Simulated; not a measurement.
# AlO (quartet): the correlation ladder, cc-pVDZ, part 2 of 2

Gaussian basis; cc-pVDZ, core rule «outside noble gas», up to 6 orbitals frozen. Earlier steps stand in the parts before.

## Step 11: CCSDTQ on UHF

The input, in.yaml:

```yaml
crystal:
  periodic: [false, false, false]
  atoms:
    - {symbol: Al, position_ang: [0.000000, 0.000000, 0.000000]}
    - {symbol: O, position_ang: [0.000000, 0.000000, 1.784100]}
basis:
  gaussian: {orbitals: cc-pVDZ}
magnetization: {spin_polarized: true, initial_magnetization: 3}
correlation: {method: ccsdtq, electrons: outside_noble_gas}
```

The run is started by

```bash
$ dft run in.yaml --threads 2 --pin off --events-out ev --progress --plain --max-ram 49920MiB --backend cuda --devices 0, --max-vram 37GiB
```

Standard output (excerpt; [...] marks lines left out):

```text
Functional definition: HF
  name "HF"
  cite "Fock, Z. Phys. 61, 126 (1930) doi:10.1007/BF01340294"
  parent pbe
[...]
543 factors; integrals over basis functions are off by at most 1.8e-7 eV
[...]
mean field -8617.38302331 eV, -316.6829850346 hartree, gradient 5.0e-6 eV, S^2 3.759902; 13 other end points of the search recorded, 0 dependent functions left out
determinant -8617.38302331 eV, -316.6829850346 hartree, with singles and doubles -8622.26658093 eV, -316.8624524669 hartree
determinant -8617.15435021 eV, -316.6745814534 hartree, with singles and doubles -8622.00239294 eV, -316.8527437372 hartree
determinant -8615.62648102 eV, -316.6184332960 hartree, with singles and doubles -8620.44620861 eV, -316.7955550180 hartree
determinant -8614.79121030 eV, -316.5877376632 hartree, with singles and doubles -8619.37997007 eV, -316.7563714747 hartree
determinant -8614.37234695 eV, -316.5723447191 hartree, with singles and doubles -8619.54965140 eV, -316.7626071482 hartree
determinant -8617.38302331 eV, -316.6829850346 hartree, with singles and doubles -8622.27357558 eV, -316.8627095157 hartree
determinant -8617.15435021 eV, -316.6745814534 hartree, with singles and doubles -8622.00592615 eV, -316.8528735806 hartree
6 core orbitals not correlated: weight in the atoms' cores, before any rotation towards them, 1.000 or more for the frozen orbitals, at most 0.000 for the correlated occupied ones
reference -8617.38302331 eV, -316.6829850346 hartree; 6, 3 occupied and 20, 23 virtual orbitals, 543 factors
second order -4.43479803 eV of doubles, -0.00000000 eV of singles
cycle   1  -4.66546399 eV  change   -2.3e-1 eV  update   7.6e-2
[...]
cycle  39  -5.19907959 eV  change    2.8e-8 eV  update   5.7e-7
WARN: the results are in doubt because among natural orbitals the method converges to other amplitudes
Total energy: -8622.58210289 eV, -316.8740476852 hartree
In doubt: among natural orbitals the method converges to other amplitudes
```

It took 44 s on 1 × H100 (card shared with other runs) with 2 threads of AMD EPYC 7R13, shared host; peak host memory 0.86 GiB.

From the report: ⟨S²⟩ of the determinant 3.760 (pure quartet: 3.75); correlation -5.1991 eV; T1 0.033; largest double amplitude 0.71. The program marks this result as in doubt; its last lines say why.

## Step 12: Full CI

The input, in.yaml:

```yaml
crystal:
  periodic: [false, false, false]
  atoms:
    - {symbol: Al, position_ang: [0.000000, 0.000000, 0.000000]}
    - {symbol: O, position_ang: [0.000000, 0.000000, 1.784100]}
basis:
  gaussian: {orbitals: cc-pVDZ}
magnetization: {spin_polarized: false, initial_magnetization: 3}
correlation: {method: fci, electrons: outside_noble_gas}
```

Same command.

Standard output (excerpt; [...] marks lines left out):

```text
Functional definition: HF
  name "HF"
  cite "Fock, Z. Phys. 61, 126 (1930) doi:10.1007/BF01340294"
  parent pbe
[...]
543 factors; integrals over basis functions are off by at most 1.8e-7 eV
[...]
mean field -8617.25209173 eV, -316.6781733878 hartree, gradient 9.6e-7 eV, S^2 3.750000; 13 other end points of the search recorded, 0 dependent functions left out
[...]
determinant -8617.25209173 eV, -316.6781733878 hartree, with singles and doubles -8622.26199868 eV, -316.8622840725 hartree
determinant -8617.02122833 eV, -316.6696893142 hartree, with singles and doubles -8621.99663344 eV, -316.8525320795 hartree
determinant -8614.49605080 eV, -316.5768907516 hartree, with singles and doubles -8619.37156085 eV, -316.7560624412 hartree
determinant -8617.25209173 eV, -316.6781733878 hartree, with singles and doubles -8622.26976720 eV, -316.8625695603 hartree
determinant -8617.02122833 eV, -316.6696893142 hartree, with singles and doubles -8622.00106683 eV, -316.8526950039 hartree
6 core orbitals not correlated: weight in the atoms' cores, before any rotation towards them, 1.000 or more for the frozen orbitals, at most 0.000 for the correlated occupied ones
reference -8617.25209173 eV, -316.6781733878 hartree; 6, 3 occupied and 20, 23 virtual orbitals, 543 factors
state -8622.58514104 eV, -316.8741593352 hartree
Total energy: -8622.58514104 eV, -316.8741593352 hartree
```

It took 48 s on 1 × H100 (card shared with other runs) with 2 threads of AMD EPYC 7R13, shared host; peak host memory 1.7 GiB.

From the report: 149,645,104 determinants, symmetry A1.

## Step 13: Natural occupations

Natural occupations of the FCI state about the gap (report; correlated orbitals 1 to 10): 1.979, 1.944, 1.475, 1.470, 0.996, 0.509, 0.504, 0.033, 0.016, 0.016. The count of effectively unpaired electrons, Σ n²(2 − n)², is 3.37; a single determinant of this spin has 3.

## Step 14: All levels against the top one

The yardstick is full CI for this spin, exact in this basis with these frozen cores. Rows without a time come out of other runs: HF, MP2 and CCSD of CCSD(T), CCSDT of CCSDT(Q). The times of RCCSD(T), UCCSD(T) include forces.

Differences are taken before rounding.

```tsv
method	energy from the lowest RHF (meV)	from FCI (meV)	time
RHF	0.0	+5333.1	
UHF	-130.9	+5202.2	
RMP2	-4560.1	+773.0	
UMP2	-4565.7	+767.4	
CISD	-4824.0	+509.1	2.2 s
RCCSD	-5017.8	+315.3	
UCCSD	-5021.5	+311.7	
RCCSD(T)	-5147.2	+185.9	6.5 s
UCCSD(T)	-5146.8	+186.4	3.4 s
BCCD(T)	-5143.8	+189.3	4.8 s
RCCSDT	-5274.1	+59.1	
UCCSDT	-5272.6	+60.5	
CISDTQ	-5285.1	+48.0	20 s (GPU)
RCCSDT(Q)	-5333.9	-0.7	13 s
UCCSDT(Q)	-5335.4	-2.3	11 s
RCCSDTQ	-5329.8	+3.4	59 s (GPU)
UCCSDTQ	-5330.1	+3.0	44 s (GPU)
FCI	-5333.1	0	48 s (GPU)
```

Some runs used a GPU and others CPU threads alone; cost is compared among the CPU runs only.

Among the levels timed on like hardware, those that no quicker one beats, quickest first: CISD (2.2 s, +509.1 meV); UCCSD(T) (3.4 s, +186.4 meV); RCCSD(T) (6.5 s, +185.9 meV); UCCSDT(Q) (11 s, -2.3 meV); RCCSDT(Q) (13 s, -0.7 meV).

The program flags RCCSDT(Q), UCCSDT(Q), RCCSDTQ, UCCSDTQ as in doubt (see the logs), so those rows may rest on another solution; read them beside their warnings.

With the free atoms at the same levels and basis (separate runs), the atomisation energy is 1.156 eV at FCI, 0.985 eV at RCCSD(T), 0.982 eV at UCCSD(T), 0.558 eV at RHF.

## Step 15: Results

What follows sums up all 2 parts.

```
                         quantity                                   value
         FCI below the RHF energy                              -5.3331 eV
                    RMP2 from FCI                              +773.0 meV
                    UMP2 from FCI                              +767.4 meV
                   RCCSD from FCI                              +315.3 meV
                RCCSD(T) from FCI                              +185.9 meV
                UCCSD(T) from FCI                              +186.4 meV
               RCCSDT(Q) from FCI                                -0.7 meV
               UCCSDT(Q) from FCI                                -2.3 meV
levels within 1 kcal/mol (43 meV)  RCCSDT(Q), UCCSDT(Q), RCCSDTQ, UCCSDTQ
                    T1 diagnostic                                   0.032
   effectively unpaired electrons                                    3.37
```

What this shows: RCCSD(T) misses by +185.9 meV, 3.5 % of the correlation energy. UCCSDT(Q) falls below full CI: unrestricted runs freeze a spin-polarised core, another one than full CI's, and coupled cluster isn't variational. These misses are within one basis, not against nature; the frozen cores of restricted and unrestricted runs differ, which can shift their rows.

For cost: RCCSDT(Q) gets within 0.7 meV in 13 s; the quickest level in the cost chart, CISD, takes 2.2 s and misses by 509.1 meV.
